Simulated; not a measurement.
# BH4+ (singlet): one geometry, many settings at distance B1–H3 = 1.091 Å

Aim: run BH4+ (singlet) at one geometry under a spread of methods and options, and see what each costs and gives.

The runs use an electronic-structure code, Gaussian basis; the settings change from run to run.

21 further runs of the same task are left out: 1 for a mislabelled method, 15 that didn't finish, 5 set aside as unsound or not needed.

**1. The system**

The geometry derives from a PBE0/def2-TZVP stationary point (not a proven minimum). One bond is set to the value named and the two fragments are kept rigid.

5 atoms, charge 1, spin multiplicity 1.

Atoms are counted from 1 here; the program's logs count them from 0.

Bond lengths: B1–H2 1.210 Å, B1–H3 1.091 Å, B1–H4 1.210 Å, B1–H5 1.210 Å. Angles: H2–B1–H3 90.0°, H2–B1–H4 90.0°, H2–B1–H5 180.0°, H3–B1–H4 180.0°, H3–B1–H5 90.0°, H4–B1–H5 90.0°.

**2. MP2 on UHF/6-31G***

The input, in.yaml:

```yaml
crystal:
  periodic: [false, false, false]
  atoms:
    - {symbol: B, position_ang: [-0.000143, -0.005684, 0.005759]}
    - {symbol: H, position_ang: [-0.015726, 0.855741, 0.855593]}
    - {symbol: H, position_ang: [-0.019366, -0.771952, 0.782126]}
    - {symbol: H, position_ang: [0.021180, 0.844284, -0.855411]}
    - {symbol: H, position_ang: [0.015440, -0.867109, -0.844075]}
basis:
  gaussian: {orbitals: "6-31G*"}
total_charge: 1
magnetization: {spin_polarized: true, initial_magnetization: 0}
hamiltonian: {pseudopotentials: {relativity: none}}
correlation: {method: mp2, electrons: outside_noble_gas}
```

On the command line:

```sh
> dft run in.yaml --threads 1 --pin off --events-out ev --progress --plain --max-ram 2393MiB
```

What it wrote:

```text
Functional definition: HF
  name "HF"
  cite "Fock, Z. Phys. 61, 126 (1930) doi:10.1007/BF01340294"
  parent pbe
  exchange = exact_x
  correlation = 0
267 factors; integrals over basis functions are off by at most 6.2e-4 eV
mean field evaluation 1: about -721.8922 eV, gradient 7.5e0 eV
mean field evaluation 2: about -721.8917 eV, gradient 7.5e0 eV
mean field evaluation 4: about -722.2339 eV, gradient 2.4e-1 eV
mean field evaluation 8: about -722.2343 eV, gradient 1.4e-5 eV
mean field -722.23427598 eV, -26.5416200942 hartree, gradient 2.1e-6 eV, S^2 0.000000; 0 other end points of the search recorded, 0 dependent functions left out
1 core orbitals not correlated: weight in the atoms' cores, before any rotation towards them, 1.000 or more for the frozen orbitals, at most 0.000 for the correlated occupied ones
reference -722.23427598 eV, -26.5416200942 hartree; 3, 3 occupied and 19, 19 virtual orbitals, 267 factors
second order -2.48742658 eV of doubles, -0.00000000 eV of singles
Total energy: -724.72170255 eV, -26.6330313348 hartree
```

It took 0.12 s on 1 thread of Intel Xeon Platinum 8375C at 2.90GHz, shared host.

From the report: ⟨S²⟩ of the determinant 0.000 (pure singlet: 0.00).

**3. CCSDT on UHF/cc-pVDZ**

in.yaml, as its differences from that of step 2:

```diff
@@ -9,6 +9,6 @@
 basis:
-  gaussian: {orbitals: "6-31G*"}
+  gaussian: {orbitals: cc-pVDZ}
 total_charge: 1
 magnetization: {spin_polarized: true, initial_magnetization: 0}
-hamiltonian: {pseudopotentials: {relativity: none}}
-correlation: {method: mp2, electrons: outside_noble_gas}
+correlation: {method: ccsdt, electrons: all}
+scf: {lower_state_search: off}
```

Same command.

What it wrote:

```text
Functional definition: HF
  name "HF"
  cite "Fock, Z. Phys. 61, 126 (1930) doi:10.1007/BF01340294"
  parent pbe
  exchange = exact_x
  correlation = 0
these checks for a lower state are left out or cut short: stability, starts, cluster_reference, orbital_swaps, neighbouring_geometries, increment
646 factors; integrals over basis functions are off by at most 2.5e-7 eV
mean field evaluation 1: about -721.9916 eV, gradient 7.7e0 eV
mean field evaluation 2: about -721.9912 eV, gradient 7.7e0 eV
mean field evaluation 4: about -722.3654 eV, gradient 2.1e-1 eV
mean field evaluation 8: about -722.3658 eV, gradient 1.6e-6 eV
mean field -722.36577694 eV, -26.5464526655 hartree, gradient 1.6e-6 eV, S^2 0.000000; 0 other end points of the search recorded, 0 dependent functions left out
reference -722.36577694 eV, -26.5464526655 hartree; 4, 4 occupied and 30, 30 virtual orbitals, 646 factors
second order -2.93673468 eV of doubles, -0.00000000 eV of singles
cycle   1  -3.43938231 eV  change   -5.0e-1 eV  update   5.3e-2
cycle   2  -3.70876106 eV  change   -2.7e-1 eV  update   2.2e-2
cycle   3  -3.71076871 eV  change   -2.0e-3 eV  update   4.8e-3
cycle   4  -3.71335353 eV  change   -2.6e-3 eV  update   2.0e-3
cycle   5  -3.71344559 eV  change   -9.2e-5 eV  update   5.1e-4
cycle   6  -3.71310170 eV  change    3.4e-4 eV  update   1.3e-4
cycle   7  -3.71321220 eV  change   -1.1e-4 eV  update   4.5e-5
cycle   8  -3.71322562 eV  change   -1.3e-5 eV  update   1.3e-5
cycle   9  -3.71321690 eV  change    8.7e-6 eV  update   3.8e-6
cycle  10  -3.71321764 eV  change   -7.4e-7 eV  update   1.0e-6
cycle  11  -3.71321777 eV  change   -1.3e-7 eV  update   2.8e-7
Total energy: -726.07899471 eV, -26.6829109017 hartree
Checks for a lower state left out: stability, starts, cluster_reference, orbital_swaps, neighbouring_geometries, increment
```

It took 2.4 s on 1 thread of Intel Xeon Platinum 8375C at 2.90GHz, shared host.

From the report: ⟨S²⟩ of the determinant 0.000 (pure singlet: 0.00); correlation -3.7132 eV; T1 0.006; largest double amplitude 0.11.

**4. BCCD/def2-TZVP**

in.yaml, as its differences from that of step 3:

```diff
@@ -9,6 +9,7 @@
 basis:
-  gaussian: {orbitals: cc-pVDZ}
+  gaussian: {orbitals: def2-TZVP}
 total_charge: 1
-magnetization: {spin_polarized: true, initial_magnetization: 0}
-correlation: {method: ccsdt, electrons: all}
-scf: {lower_state_search: off}
+magnetization: {spin_polarized: false}
+hamiltonian: {xc: {name: PBE0}, pseudopotentials: {relativity: scalar}}
+correlation: {method: bccd, electrons: outside_noble_gas}
+output: {forces: true}
```

Launched as before.

What it wrote:

```text
Functional definition: PBE0
  name "PBE0"
  cite "Adamo & Barone, J. Chem. Phys. 110, 6158 (1999) doi:10.1063/1.478522"
  cite "Perdew, Burke & Ernzerhof, Phys. Rev. Lett. 77, 3865 (1996) doi:10.1103/PhysRevLett.77.3865"
  parent pbe
  parameter a = 0.25
  parameter kappa = 0.804
  parameter beta = 0.06672455060314922
  exchange = (1 - a)*pbe_x(kappa = kappa, mu = beta*pi^2/3) + a*exact_x
  correlation = pbe_c(beta = beta)
391 factors; integrals over basis functions are off by at most 1.5e-3 eV
mean field evaluation 1: about -726.2985 eV, gradient 2.6e1 eV
mean field evaluation 2: about -726.2938 eV, gradient 2.6e1 eV
mean field evaluation 4: about -728.2230 eV, gradient 7.6e-1 eV
mean field evaluation 8: about -728.2250 eV, gradient 1.9e-3 eV
mean field -728.22498690 eV, -26.7617746601 hartree, gradient 1.2e-6 eV, S^2 0.000000; 0 other end points of the search recorded, 0 dependent functions left out
1 core orbitals not correlated: weight in the atoms' cores, before any rotation towards them, 1.000 or more for the frozen orbitals, at most 0.000 for the correlated occupied ones
reference -722.73214164 eV, -26.5599163198 hartree; 3, 3 occupied and 51, 51 virtual orbitals, 391 factors
second order -3.39553864 eV of doubles, -0.05010736 eV of singles
cycle   1  -3.91275581 eV  change   -4.7e-1 eV  update   4.7e-2
cycle   2  -4.08305217 eV  change   -1.7e-1 eV  update   1.6e-2
cycle   3  -4.08849274 eV  change   -5.4e-3 eV  update   3.4e-3
cycle   4  -4.08902144 eV  change   -5.3e-4 eV  update   1.0e-3
cycle   5  -4.08878698 eV  change    2.3e-4 eV  update   2.6e-4
cycle   6  -4.08881279 eV  change   -2.6e-5 eV  update   6.1e-5
cycle   7  -4.08882884 eV  change   -1.6e-5 eV  update   2.1e-5
cycle   8  -4.08882512 eV  change    3.7e-6 eV  update   6.3e-6
the calculation of the forces begins
mean field evaluation 16: about -722.7321 eV, gradient 8.3e0 eV
Total energy: -726.82096676 eV, -26.7101778716 hartree
Relativity: scalar
Atom 0 at    -0.000143    -0.005684     0.005759 Å, force     0.061424     2.448473    -2.480742 eV/Å
Atom 1 at    -0.015726     0.855741     0.855593 Å, force     0.001245     0.071871    -0.046959 eV/Å
Atom 2 at    -0.019366    -0.771952     0.782126 Å, force    -0.063110    -2.515682     2.548837 eV/Å
Atom 3 at     0.021180     0.844284    -0.855411 Å, force    -0.001271    -0.050671     0.051338 eV/Å
Atom 4 at     0.015440    -0.867109    -0.844075 Å, force     0.001713     0.046009    -0.072473 eV/Å
Dipole moment:     0.000584     0.023296    -0.023603 e Å
```

It took 2.1 s on 1 thread of Intel Xeon Platinum 8375C at 2.90GHz, shared host.

From the report: correlation -4.0888 eV; largest double amplitude 0.10.

**5. CCSD(T) on UHF/cc-pVDZ**

in.yaml, as its differences from that of step 4:

```diff
@@ -9,7 +9,5 @@
 basis:
-  gaussian: {orbitals: def2-TZVP}
+  gaussian: {orbitals: cc-pVDZ}
 total_charge: 1
-magnetization: {spin_polarized: false}
-hamiltonian: {xc: {name: PBE0}, pseudopotentials: {relativity: scalar}}
-correlation: {method: bccd, electrons: outside_noble_gas}
-output: {forces: true}
+magnetization: {spin_polarized: true, initial_magnetization: 0}
+correlation: {method: ccsd_t, electrons: valence}
```

Launched as before.

What it wrote:

```text
Functional definition: HF
  name "HF"
  cite "Fock, Z. Phys. 61, 126 (1930) doi:10.1007/BF01340294"
  parent pbe
  exchange = exact_x
  correlation = 0
303 factors; integrals over basis functions are off by at most 1.4e-3 eV
mean field evaluation 1: about -721.9916 eV, gradient 7.7e0 eV
mean field evaluation 2: about -721.9912 eV, gradient 7.7e0 eV
mean field evaluation 4: about -722.3654 eV, gradient 2.1e-1 eV
mean field evaluation 8: about -722.3658 eV, gradient 1.6e-6 eV
mean field evaluation 16: about -722.3658 eV, gradient 1.0e-4 eV
mean field -722.36577601 eV, -26.5464526313 hartree, gradient 1.6e-6 eV, S^2 0.000000; 1 other end points of the search recorded, 0 dependent functions left out
1 core orbitals not correlated: weight in the atoms' cores, before any rotation towards them, 1.000 or more for the frozen orbitals, at most 0.000 for the correlated occupied ones
reference -722.36577601 eV, -26.5464526313 hartree; 3, 3 occupied and 30, 30 virtual orbitals, 303 factors
second order -2.87846326 eV of doubles, -0.00000000 eV of singles
cycle   1  -3.38415889 eV  change   -5.1e-1 eV  update   5.0e-2
cycle   2  -3.56549366 eV  change   -1.8e-1 eV  update   1.8e-2
cycle   3  -3.57305261 eV  change   -7.6e-3 eV  update   3.8e-3
cycle   4  -3.57384582 eV  change   -7.9e-4 eV  update   9.2e-4
cycle   5  -3.57357263 eV  change    2.7e-4 eV  update   2.7e-4
cycle   6  -3.57356904 eV  change    3.6e-6 eV  update   5.7e-5
cycle   7  -3.57359286 eV  change   -2.4e-5 eV  update   1.6e-5
cycle   8  -3.57358497 eV  change    7.9e-6 eV  update   4.4e-6
cycle   9  -3.57358487 eV  change    9.9e-8 eV  update   1.0e-6
perturbative correction -0.07025560 eV, -0.0025818458 hartree
Total energy: -726.00961649 eV, -26.6803612989 hartree
```

It took 0.42 s on 1 thread of Intel Xeon Platinum 8375C at 2.90GHz, shared host.

From the report: ⟨S²⟩ of the determinant 0.000 (pure singlet: 0.00); correlation -3.6438 eV; T1 0.007; largest double amplitude 0.10.

**6. HF/cc-pVDZ**

in.yaml, as its differences from that of step 5:

```diff
@@ -9,5 +9,8 @@
 basis:
-  gaussian: {orbitals: cc-pVDZ}
+  gaussian: {orbitals: cc-pVDZ, point_charges: [{charge: -0.50, position_ang: [3.910, -0.717, -0.862]}]}
 total_charge: 1
-magnetization: {spin_polarized: true, initial_magnetization: 0}
-correlation: {method: ccsd_t, electrons: valence}
+magnetization: {spin_polarized: false}
+hamiltonian: {xc: hf}
+accuracy: high
+scf: {lower_state_search: full}
+output: {orbitals: {seedname: orbitals}}
```

The command is unchanged.

What it wrote:

```text
Functional definition: HF
  name "HF"
  cite "Fock, Z. Phys. 61, 126 (1930) doi:10.1007/BF01340294"
  parent pbe
  exchange = exact_x
  correlation = 0
738 factors; integrals over basis functions are off by at most 2.3e-9 eV
mean field evaluation 1: about -723.7338 eV, gradient 1.1e1 eV
mean field evaluation 2: about -723.7333 eV, gradient 1.1e1 eV
mean field evaluation 4: about -724.1091 eV, gradient 2.9e-1 eV
mean field evaluation 8: about -724.1096 eV, gradient 4.0e-9 eV
mean field -724.10956738 eV, -26.6105357822 hartree, gradient 5.0e-9 eV, S^2 0.000000; 0 other end points of the search recorded, 0 dependent functions left out
reference -724.10956738 eV, -26.6105357822 hartree; 4, 4 occupied and 30, 30 virtual orbitals, 738 factors
Total energy: -724.10956738 eV, -26.6105357822 hartree
```

It took 0.27 s on 1 thread of Intel Xeon Platinum 8375C at 2.90GHz, shared host.

**7. BCCD(T) on UHF/cc-pVDZ**

The input, in.yaml:

```yaml
crystal:
  periodic: [false, false, false]
  atoms:
    - {symbol: B, position_ang: [-0.000143, -0.005684, 0.005759]}
    - {symbol: H, position_ang: [-0.015726, 0.855741, 0.855593]}
    - {symbol: H, position_ang: [-0.019366, -0.771952, 0.782126]}
    - {symbol: H, position_ang: [0.021180, 0.844284, -0.855411]}
    - {symbol: H, position_ang: [0.015440, -0.867109, -0.844075]}
basis:
  gaussian: {orbitals: cc-pVDZ}
total_charge: 1
magnetization: {spin_polarized: true, initial_magnetization: 0}
correlation: {method: bccd_t, electrons: outside_noble_gas, diis_vectors: 2}
scf: {lower_state_search: off}
output: {forces: true}
```

The command is unchanged.

What it wrote:

```text
Functional definition: HF
  name "HF"
  cite "Fock, Z. Phys. 61, 126 (1930) doi:10.1007/BF01340294"
  parent pbe
  exchange = exact_x
  correlation = 0
these checks for a lower state are left out or cut short: starts, cluster_reference, orbital_swaps, neighbouring_geometries, increment
303 factors; integrals over basis functions are off by at most 1.4e-3 eV
mean field evaluation 1: about -721.9916 eV, gradient 7.7e0 eV
mean field evaluation 2: about -721.9912 eV, gradient 7.7e0 eV
mean field evaluation 4: about -722.3654 eV, gradient 2.1e-1 eV
mean field evaluation 8: about -722.3658 eV, gradient 1.6e-6 eV
mean field -722.36577601 eV, -26.5464526313 hartree, gradient 1.6e-6 eV, S^2 0.000000; 0 other end points of the search recorded, 0 dependent functions left out
1 core orbitals not correlated: weight in the atoms' cores, before any rotation towards them, 1.000 or more for the frozen orbitals, at most 0.000 for the correlated occupied ones
reference -722.36577601 eV, -26.5464526313 hartree; 3, 3 occupied and 30, 30 virtual orbitals, 303 factors
second order -2.87846326 eV of doubles, -0.00000000 eV of singles
cycle   1  -3.38717821 eV  change   -5.1e-1 eV  update   5.0e-2
cycle   2  -3.56635091 eV  change   -1.8e-1 eV  update   1.8e-2
cycle   3  -3.57316982 eV  change   -6.8e-3 eV  update   3.9e-3
cycle   4  -3.57402202 eV  change   -8.5e-4 eV  update   9.7e-4
cycle   5  -3.57371383 eV  change    3.1e-4 eV  update   2.9e-4
cycle   6  -3.57361776 eV  change    9.6e-5 eV  update   9.5e-5
cycle   7  -3.57353154 eV  change    8.6e-5 eV  update   3.6e-5
cycle   8  -3.57350321 eV  change    2.8e-5 eV  update   1.5e-5
cycle   9  -3.57348959 eV  change    1.4e-5 eV  update   5.6e-6
cycle  10  -3.57348942 eV  change    1.7e-7 eV  update   1.7e-6
cycle  11  -3.57348935 eV  change    7.1e-8 eV  update   6.9e-7
perturbative correction -0.07037493 eV, -0.0025862308 hartree
the calculation of the forces begins
Total energy: -726.00964028 eV, -26.6803621735 hartree
Atom 0 at    -0.000143    -0.005684     0.005759 Å, force     0.065258     2.601294    -2.635577 eV/Å
Atom 1 at    -0.015726     0.855741     0.855593 Å, force    -0.003155     0.311853     0.192521 eV/Å
Atom 2 at    -0.019366    -0.771952     0.782126 Å, force    -0.072756    -2.900184     2.938407 eV/Å
Atom 3 at     0.021180     0.844284    -0.855411 Å, force     0.004609     0.183738    -0.186160 eV/Å
Atom 4 at     0.015440    -0.867109    -0.844075 Å, force     0.006044    -0.196701    -0.309190 eV/Å
Dipole moment:     0.000568     0.022639    -0.022937 e Å
Checks for a lower state left out: starts, cluster_reference, orbital_swaps, neighbouring_geometries, increment
```

Wall time 1.4 s (1 thread of Intel Xeon Platinum 8375C at 2.90GHz, shared host).

From the report: ⟨S²⟩ of the determinant 0.000 (pure singlet: 0.00); correlation -3.6439 eV; largest double amplitude 0.10.

**8. MP2 on UHF/6-31G***

in.yaml, as its differences from that of step 7:

```diff
@@ -9,7 +9,7 @@
 basis:
-  gaussian: {orbitals: cc-pVDZ}
+  gaussian: {orbitals: "6-31G*"}
 total_charge: 1
 magnetization: {spin_polarized: true, initial_magnetization: 0}
-correlation: {method: bccd_t, electrons: outside_noble_gas, diis_vectors: 2}
-scf: {lower_state_search: off}
+correlation: {method: mp2, electrons: valence}
+scf: {lower_state_search: light}
 output: {forces: true}
```

Same command.

What it wrote:

```text
Functional definition: HF
  name "HF"
  cite "Fock, Z. Phys. 61, 126 (1930) doi:10.1007/BF01340294"
  parent pbe
  exchange = exact_x
  correlation = 0
267 factors; integrals over basis functions are off by at most 6.2e-4 eV
mean field evaluation 1: about -721.8922 eV, gradient 7.5e0 eV
mean field evaluation 2: about -721.8917 eV, gradient 7.5e0 eV
mean field evaluation 4: about -722.2339 eV, gradient 2.4e-1 eV
mean field evaluation 8: about -722.2343 eV, gradient 1.4e-5 eV
mean field -722.23427598 eV, -26.5416200942 hartree, gradient 2.1e-6 eV, S^2 0.000000; 0 other end points of the search recorded, 0 dependent functions left out
1 core orbitals not correlated: weight in the atoms' cores, before any rotation towards them, 1.000 or more for the frozen orbitals, at most 0.000 for the correlated occupied ones
reference -722.23427598 eV, -26.5416200942 hartree; 3, 3 occupied and 19, 19 virtual orbitals, 267 factors
second order -2.48742658 eV of doubles, -0.00000000 eV of singles
the calculation of the forces begins
Total energy: -724.72170255 eV, -26.6330313348 hartree
Atom 0 at    -0.000143    -0.005684     0.005759 Å, force     0.063663     2.537712    -2.571157 eV/Å
Atom 1 at    -0.015726     0.855741     0.855593 Å, force     0.002180     0.001514    -0.100747 eV/Å
Atom 2 at    -0.019366    -0.771952     0.782126 Å, force    -0.063937    -2.548634     2.582223 eV/Å
Atom 3 at     0.021180     0.844284    -0.855411 Å, force    -0.002291    -0.091332     0.092536 eV/Å
Atom 4 at     0.015440    -0.867109    -0.844075 Å, force     0.000385     0.100741    -0.002855 eV/Å
Dipole moment:     0.000626     0.024957    -0.025286 e Å
```

It took 0.18 s on 1 thread of Intel Xeon Platinum 8375C at 2.90GHz, shared host.

From the report: ⟨S²⟩ of the determinant 0.000 (pure singlet: 0.00).

**9. HF/def2-TZVP**

in.yaml, as its differences from that of step 8:

```diff
@@ -9,7 +9,6 @@
 basis:
-  gaussian: {orbitals: "6-31G*"}
+  gaussian: {orbitals: def2-TZVP}
 total_charge: 1
-magnetization: {spin_polarized: true, initial_magnetization: 0}
-correlation: {method: mp2, electrons: valence}
-scf: {lower_state_search: light}
-output: {forces: true}
+magnetization: {spin_polarized: false}
+hamiltonian: {xc: hf}
+output: {orbitals: {seedname: orbitals}}
```

Launched as before.

What it wrote:

```text
Functional definition: HF
  name "HF"
  cite "Fock, Z. Phys. 61, 126 (1930) doi:10.1007/BF01340294"
  parent pbe
  exchange = exact_x
  correlation = 0
401 factors; their error is unknown
mean field evaluation 1: about -722.1180 eV, gradient 1.3e1 eV
mean field evaluation 2: about -722.6090 eV, gradient 2.2e0 eV
mean field evaluation 4: about -722.6308 eV, gradient 3.5e-2 eV
mean field evaluation 8: about -722.1220 eV, gradient 1.3e1 eV
mean field -722.63454911 eV, -26.5563298603 hartree, gradient 3.0e-5 eV, S^2 0.000000; 0 other end points of the search recorded, 0 dependent functions left out
reference -722.63454911 eV, -26.5563298603 hartree; 4, 4 occupied and 51, 51 virtual orbitals, 401 factors
Total energy: -722.63454911 eV, -26.5563298603 hartree
```

It took 0.12 s on 1 thread of Intel Xeon Platinum 8375C at 2.90GHz, shared host.

**10. CASSCF(6,5)/STO-3G**

in.yaml, as its differences from that of step 9:

```diff
@@ -9,6 +9,4 @@
 basis:
-  gaussian: {orbitals: def2-TZVP}
+  gaussian: {orbitals: STO-3G}
 total_charge: 1
-magnetization: {spin_polarized: false}
-hamiltonian: {xc: hf}
-output: {orbitals: {seedname: orbitals}}
+correlation: {active_space: {window: {electrons: 6, orbitals: 5}}}
```

The command is unchanged.

What it wrote:

```text
Functional definition: HF
  name "HF"
  cite "Fock, Z. Phys. 61, 126 (1930) doi:10.1007/BF01340294"
  parent pbe
  exchange = exact_x
  correlation = 0
114 factors; integrals over basis functions are off by at most 9.5e-6 eV
mean field evaluation 1: about -713.5467 eV, gradient 9.6e0 eV
mean field evaluation 2: about -713.5409 eV, gradient 9.5e0 eV
mean field evaluation 4: about -713.9075 eV, gradient 1.2e-1 eV
mean field evaluation 8: about -713.9074 eV, gradient 2.2e-5 eV
mean field -713.90741370 eV, -26.2356135498 hartree, gradient 2.7e-6 eV, S^2 0.000000; 0 other end points of the search recorded, 0 dependent functions left out
reference -713.90741370 eV, -26.2356135498 hartree; 4, 4 occupied and 5, 5 virtual orbitals, 114 factors
state -714.91872906 eV, -26.2727787036 hartree
Total energy: -714.91872906 eV, -26.2727787036 hartree
```

Wall time 0.24 s (1 thread of Intel Xeon Platinum 8375C at 2.90GHz, shared host).

From the report: 100 determinants; active occupations 2.00, 1.97, 1.96, 0.06, 0.01.

**11. The runs in one table**

Where basis and cores are those of an earlier FCI/cc-pVDZ run (-726.0285 eV), and the state is the same kind, the miss against it is given.

| level | correlated | functions | energy (eV) | from FCI (meV) | time |
| --- | --- | --- | --- | --- | --- |
| MP2 on UHF/6-31G* | outside noble gas | 23 | -724.7217 |  | 0.12 s |
| CCSDT on UHF/cc-pVDZ | all | 34 | -726.0790 |  | 2.4 s |
| BCCD/def2-TZVP (on PBE0 orbitals, relativity set) | outside noble gas | 55 | -726.8210 |  | 2.1 s |
| CCSD(T) on UHF/cc-pVDZ | valence | 34 | -726.0096 | 18.9 | 0.42 s |
| HF/cc-pVDZ (beside a point charge) |  | 34 | -724.1096 |  | 0.27 s |
| BCCD(T) on UHF/cc-pVDZ | outside noble gas | 34 | -726.0096 | 18.9 | 1.4 s |
| MP2 on UHF/6-31G* | valence | 23 | -724.7217 |  | 0.18 s |
| HF/def2-TZVP |  | 55 | -722.6345 |  | 0.12 s |
| CASSCF(6,5)/STO-3G |  | 9 | -714.9187 |  | 0.24 s |

**12. Outcome**

| quantity | value |
| --- | --- |
| runs | 9 |
| quickest | MP2 on UHF/6-31G*, 0.12 s |
| slowest | CCSDT on UHF/cc-pVDZ, 2.4 s |

In words: Total energies in different bases, with other cores or another treatment of relativity can't be set against each other. CCSDT on UHF/cc-pVDZ took 20 times as long as MP2 on UHF/6-31G*; the jobs differ in more than the method. Among the correlated runs with a miss given, it spans +19 to +19 meV.
